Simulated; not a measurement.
# GeS (Pnma, No. 62)

The numbers are results of PBE-D3(BJ) (PAW), not measurements. The run warned that an interatomic distance in the relaxed structure lies near a switch of the D3(BJ) dispersion term, which can move the relaxed cell.

Numerical settings: plane-wave cutoff 500 eV, 4×12×10 k mesh (along the axes of the cell as run), Fermi–Dirac smearing 0.05 eV, scalar-relativistic PAW data made under PBE.

Cell (relaxed at this level):

```xyz
8
Lattice="10.6525 0.0000 0.0000 0.0000 3.6796 0.0000 0.0000 0.0000 4.3592" Properties=species:S:1:pos:R:3 pbc="T T T"
Ge     9.3276     0.9199     1.5877
Ge     1.3249     2.7597     2.7715
Ge     6.6512     2.7597     3.7673
Ge     4.0013     0.9199     0.5919
S      6.9306     0.9199     2.1564
S      3.7220     2.7597     2.2029
S      9.0482     2.7597    -0.0232
S      1.6043     0.9199     4.3825
```

```json
{
 "band_gap": "1.23 eV (on the SCF k mesh)"
}
```

Measured, for comparison: band gap 1.65 eV (room temperature, no zero-point or thermal correction, our sources range from 1.58 to 1.65; as tabulated in Setten et al. (2017), arXiv:1709.07349).

Spin–orbit coupling is not included.

The computed numbers hold no vibrational or temperature effects.
